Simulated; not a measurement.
System: chalcopyrite AgGaSe2. Method: revPBE (PAW).

Run with plane-wave cutoff 520 eV, 8×8×8 k mesh, Fermi–Dirac smearing 0.01 eV, no spin polarisation, scalar-relativistic PAW data made under PBE.

Shape and atoms are relaxed at each volume.

The direct gap at Γ against volume; x = 100 ln(V/26.538 Å³). One gap is withheld.

```json
[
 {"V (Å³/atom)": "25.477", "x": "-4.08", "gap (eV)": "?"},
 {"V (Å³/atom)": "26.007", "x": "-2.02", "gap (eV)": "0.304"},
 {"V (Å³/atom)": "26.538", "x": "0.00", "gap (eV)": "0.263"},
 {"V (Å³/atom)": "27.069", "x": "1.98", "gap (eV)": "0.225"},
 {"V (Å³/atom)": "27.600", "x": "3.92", "gap (eV)": "0.189"}
]
```

Fit a straight line to the rows shown, give the volume deformation potential and predict the withheld gap.

Means of the 4 rows: x̄ = 0.970, ȳ = 0.2452 eV. Σ(x − x̄)(y − ȳ) = -0.3793 and Σ(x − x̄)² = 19.604, so the slope is -0.0193 eV per unit of x, and dE_g/d ln V = -1.9 eV. At x = -4.08: 0.2452 + (-0.0193) × (-4.08 − (0.970)) = 0.343 eV. The run gives 0.351 eV, 0.008 eV above the line, as the gap rises more steeply under compression than the line does.

Measured, for comparison: band gap 1.83 eV (temperature not stated, no zero-point or thermal correction, direct or pseudo-direct at Γ; as tabulated in Ghosh et al. (2024), arXiv:2401.16805).

Spin–orbit coupling is not included.
